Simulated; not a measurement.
SiNi3 (Cu3Au type): measured values beside static-lattice DFT from the program (plane waves, PAW), each functional on its own relaxed cell.

Basis and source of the measured values:
- a, V: temperature not stated; as given in Metallic Nickel Silicides: Experiments and Theory for NiSi and First Principles Calculations for Other Phases, arXiv:1602.05840

| quantity | measured | HSE06 | LDA | PBE | PBEsol | r²SCAN |
|---|---|---|---|---|---|---|
| a (Å) | 3.510 | 3.461 | 3.428 | 3.506 | 3.461 | 3.464 |
| V (Å³/atom) | 10.81 | 10.36 | 10.07 | 10.78 | 10.36 | 10.39 |

Where the basis is not the static lattice, differences also hold thermal and zero-point effects, which the calculations leave out.

Began spin-polarised and lost the moments: SiNi3, Cu3Au type with HSE06; SiNi3, Cu3Au type with PBE; SiNi3, Cu3Au type with r²SCAN. All cells were relaxed under the symmetry of their starts (and spin orders); stability against distortions was not tested throughout. Rows with no word on spin ran without spin polarisation.

Potentials: the later of the program's two PAW sets.

The program is a plane-wave DFT code.
